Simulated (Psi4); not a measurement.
**C2H4 (ethylene): B3LYP/cc-pVDZ (sweep point 4)**

Aim: the vertical electron affinity of C2H4 (ethylene) at B3LYP/cc-pVDZ (sweep point 4), from 2 runs. 

The calculation is run with Psi4 1.11.

4 further runs of the same task are left out: 4 set aside as unsound or not needed.

**What is known from experiment.**

Ethylene is a planar molecule of D₂h symmetry, its two CH₂ groups joined by a σ and a π bond, and the spin–spin couplings map this framework. They were measured by ¹³C NMR on gaseous, doubly enriched ¹³C₂H₄ at room temperature and extrapolated to zero density. The one-bond couplings are ¹J(C,C) = 67.92 ± 0.02 Hz and ¹J(C,H) = 156.03 ± 0.02 Hz, and ²J(C,H) is −2.55 Hz [1]. Between protons the coupling is 2.53 Hz within a CH₂ group, 11.81 Hz cis and 19.18 Hz trans across the double bond, each ± 0.02 Hz [1]. The absolute shieldings of the isolated molecule, referenced to external liquid TMS, are 64.367 ± 0.003 ppm for ¹³C and 25.462 ± 0.002 ppm for ¹H [1].

The molecular symmetry divides the vibrations into infrared-active and infrared-inactive sets. Gas-phase fundamentals quoted from earlier work include the active modes ν₇ (CH₂ wag) at 949.3, ν₁₂ (CH₂ scissoring) at 1443.5, ν₁₁ (CH stretch) at 2988.7 and ν₉ (CH stretch) at 3105.5 cm⁻¹, and the inactive ν₈ at 943 and ν₃ (scissoring) at 1342 cm⁻¹ [4]. Anharmonicity is decisive for the CH stretches, whose harmonic wavenumbers lie higher by roughly 150 cm⁻¹.

Condensed surroundings move these bands unevenly. For ethylene held in a type I clathrate hydrate at 6 K, tentative assignments put ν₇ at 949.54, a component of ν₁₂ at 1434.79, ν₁₁ at 2974.33 and ν₉ at 3090.16 cm⁻¹ [4]. The wag is thus almost unmoved, while the CH stretches fall by 14–15 cm⁻¹. Bands tentatively given to ν₈ (937.25), ν₄ (1023.79), ν₆ (1222.66) and ν₃ (1338.13 cm⁻¹) also appear there [4], presumably because the water cage lowers the symmetry. Ethylene formed by adding hydrogen atoms to C₂H₂ ice at 10 K shows ν₇ at 956 and ν₁₂ at 1437 cm⁻¹ in reflection–absorption spectra [3]; the wag is here about 7 cm⁻¹ above its gas value.

Ethylene gas flowing in argon over activated carbon gave bands at 950, 1420, 2970 and 3129 cm⁻¹ [5]. The first agrees with ν₇. The others lie 19–24 cm⁻¹ from the nearest infrared-active gas-phase fundamentals listed here, possibly because they mark maxima of rotational envelopes, and are doubtful as band origins.

The π electrons give rise to the first strong absorption in the vacuum ultraviolet. At 1 mbar, ethylene gas shows a doublet with peaks at 172.8 and 174.1 nm [6], or 7.1–7.2 eV. The peaks stand on a continuum, and added argon shifts them to the red [6]. They fall where the π→3s Rydberg transition is known to begin, overlapping the broad π→π* band, so neither is a vertical π→π* energy.

Although it has no dipole moment, the neutral molecule binds a positron: resonant annihilation in low-pressure gas gives a binding energy of 20 ± 10 meV, the wide error bar reflecting additional uncertainties in the measurement [2].

Sources

[1] "Gas-Phase Studies of NMR Shielding and Indirect Spin–Spin Coupling in 13C-Enriched Ethane and Ethylene" (2024, doi:10.3390/molecules29184460)
[2] "Effect of chlorination on positron binding to hydrocarbons: experiment and theory" (2021, arXiv:2104.05338)
[3] "Formation of complex molecules in translucent clouds: Acetaldehyde, vinyl alcohol, ketene, and ethanol via nonenergetic processing of C2H2 ice" (2020, arXiv:2002.06971)
[4] "Infrared spectroscopy of clathrate hydrates for planetary science: the ethylene case" (2021, arXiv:2104.07107)
[5] "Ethylene Elimination Using Activated Carbons Obtained from Baru (Dipteryx alata vog.) Waste and Impregnated with Copper Oxide" (2024, doi:10.3390/molecules29122717)
[6] "Absorption spectroscopy of xenon and ethylene-noble gas mixtures at high pressure: Towards Bose-Einstein condensation of vacuum ultraviolet photons" (2016, arXiv:1608.00502)

The runs below aren't set against these values.

### 1 The molecule

C2H4 has 6 atoms, charge 0, and is taken as a singlet. As SMILES, `C=C`. The shape is that of a GFN2-xTB optimisation.

Bond lengths: C1–C2 1.316 Å, C1–H3 1.078 Å, C1–H4 1.078 Å, C2–H5 1.078 Å, C2–H6 1.078 Å. Angles: C1–C2–H5 122.0°, C1–C2–H6 122.0°, C2–C1–H3 122.0°, C2–C1–H4 122.0°, H5–C2–H6 116.0°, H3–C1–H4 116.0°.

### 2 A single-point energy at B3LYP/cc-pVDZ (sweep point 4)

calc.dat reads:

```
memory 1600 mb

molecule mol {
  0 1
  C     -0.086880    -0.636790    -0.142220
  C      0.086650     0.636720     0.142160
  H      0.031180    -1.409010     0.600400
  H     -0.356240    -0.969850    -1.131230
  H     -0.029250     1.409080    -0.600620
  H      0.354540     0.969850     1.131520
  units angstrom
  symmetry c1
}

set basis cc-pVDZ
set puream true
set scf_type pk
set dft_radial_points 50
set dft_spherical_points 194

energy_value, wavefunction = energy("b3lyp", return_wfn=True)
```

Run with:

```console
$ psi4 calc.dat calc.out -n 1
```

calc.out:

```text
[...]
  Running in c1 symmetry.
[...]
  Nuclear repulsion =   33.665849386684904
[...]
  Multiplicity = 1
[...]
  Nalpha       = 8
  Nbeta        = 8
[...]
    Number of basis functions: 48
[...]
   @RKS iter   1:   -78.37776706649692   -2.94190e-01   1.24649e-02 ADIIS/DIIS
[...]
   @RKS iter   6:   -78.59011526930230   -5.43396e-08   4.33324e-07 DIIS
[...]
    Orbital Energies [Eh]
    ---------------------
    Doubly Occupied:
       1A    -10.184448     2A    -10.183538     3A     -0.764960
       4A     -0.581311     5A     -0.469836     6A     -0.423218
       7A     -0.353816     8A     -0.276078
[...]
  @RKS Final Energy:   -78.59011526930230
   => Energetics <=
    Nuclear Repulsion Energy =             33.6658493866849042
    One-Electron Energy =                -170.8646273156736015
    Two-Electron Energy =                  68.5785144132191391
    DFT Exchange-Correlation Energy =      -9.9698517535327316
    Empirical Dispersion Energy =           0.0000000000000000
    VV10 Nonlocal Energy =                  0.0000000000000000
    Total Energy =                        -78.5901152693023022
[...]
 Multipole Moments:
 ------------------------------------------------------------------------------------
     Multipole            Electronic (a.u.)      Nuclear  (a.u.)        Total (a.u.)
 ------------------------------------------------------------------------------------
 L = 1.  Multiply by 2.5417464519 to convert [e a0] to [Debye]
 Dipole X            :         -0.0004157            0.0005538            0.0001382
 Dipole Y            :         -0.0002217            0.0001686           -0.0000531
 Dipole Z            :         -0.0001811            0.0001525           -0.0000286
 Magnitude           :                                                    0.0001508
[...]
```

Run time: 6.6 s. Hardware: 1 thread of Intel Xeon Platinum 8259CL at 2.50GHz (Skylake/Cascade Lake), shared host; peak memory 0.31 GiB.

### 3 The doublet anion at the same level

input.in reads:

```
memory 1.6 GB

molecule m {
  -1 2
  C     -0.086880    -0.636790    -0.142220
  C      0.086650     0.636720     0.142160
  H      0.031180    -1.409010     0.600400
  H     -0.356240    -0.969850    -1.131230
  H     -0.029250     1.409080    -0.600620
  H      0.354540     0.969850     1.131520
  symmetry c1
}

set basis cc-pVDZ
set reference uks
set puream true
set scf_type pk
set dft_radial_points 50
set dft_spherical_points 194
set maxiter 150

result, w = energy('b3lyp', return_wfn=True)
```

Run with:

```console
$ psi4 -i input.in -o input.out -n 1
```

input.out:

```text
[...]
  Running in c1 symmetry.
[...]
  Nuclear repulsion =   33.665849386684904
[...]
  Multiplicity = 2
[...]
  Nalpha       = 9
  Nbeta        = 8
[...]
    Number of basis functions: 48
[...]
   @UKS iter   1:   -77.98105651698565    1.02520e-01   1.89492e-02 ADIIS/DIIS
[...]
   @UKS iter   9:   -78.47829106389493   -1.84919e-09   1.17806e-07 DIIS
[...]
   @S^2 Observed:                7.526655343E-01
[...]
    Orbital Energies [Eh]
    ---------------------
    Alpha Occupied:
       1A     -9.867543     2A     -9.866705     3A     -0.470767
       4A     -0.301832     5A     -0.186722     6A     -0.131624
       7A     -0.077475     8A     -0.004595     9A      0.212433
    Alpha Virtual:
      10A      0.302516    11A      0.326497    12A      0.327594
      13A      0.394255    14A      0.561711    15A      0.659265
      16A      0.690084    17A      0.736922    18A      0.770483
      19A      0.818526    20A      0.821262    21A      0.902301
      22A      0.950831    23A      1.006982    24A      1.065635
      25A      1.186367    26A      1.274746    27A      1.285028
[...]
  @UKS Final Energy:   -78.47829106389493
   => Energetics <=
    Nuclear Repulsion Energy =             33.6658493866849042
    One-Electron Energy =                -175.4547286014278598
    Two-Electron Energy =                  73.5231527261651934
    DFT Exchange-Correlation Energy =     -10.2125645753171614
    Empirical Dispersion Energy =           0.0000000000000000
    VV10 Nonlocal Energy =                  0.0000000000000000
    Total Energy =                        -78.4782910638949289
[...]
 Multipole Moments:
 ------------------------------------------------------------------------------------
     Multipole            Electronic (a.u.)      Nuclear  (a.u.)        Total (a.u.)
 ------------------------------------------------------------------------------------
 L = 1.  Multiply by 2.5417464519 to convert [e a0] to [Debye]
 Dipole X            :         -0.0003818            0.0005538            0.0001720
 Dipole Y            :         -0.0001750            0.0001686           -0.0000065
 Dipole Z            :         -0.0001881            0.0001525           -0.0000356
 Magnitude           :                                                    0.0001758
[...]
```

Run time: 8.1 s. Hardware: 1 thread of Intel Xeon Platinum 8259CL at 2.50GHz (Skylake/Cascade Lake), shared host; peak memory 0.3 GiB.

### 4 Summary of results

At B3LYP/cc-pVDZ (sweep point 4):

| quantity | value |
| --- | --- |
| singlet C2H4: total energy | -78.59012 Eh |
| singlet C2H4: dipole moment | 0.00 D |
| singlet C2H4: HOMO energy | -7.51 eV |
| singlet C2H4: LUMO energy | 0.30 eV |
| singlet C2H4: HOMO–LUMO gap | 7.81 eV |
| doublet anion: total energy | -78.47829 Eh |
| doublet anion: HOMO energy (highest over α and β) | 5.78 eV |
| doublet anion: LUMO energy (lowest over α and β) | 8.23 eV |
| doublet anion: ⟨S²⟩ | 0.753 |
| vertical electron affinity (to the doublet anion) | -3.043 eV |

The anion lies 3.04 eV (70 kcal/mol) above the neutral: the electron isn't bound at this level, and such a value depends on the basis. Without diffuse functions anions come out too high. The HOMO (doublet anion) lies at positive energy, 5.78 eV; only total energies tell whether the electron is bound.
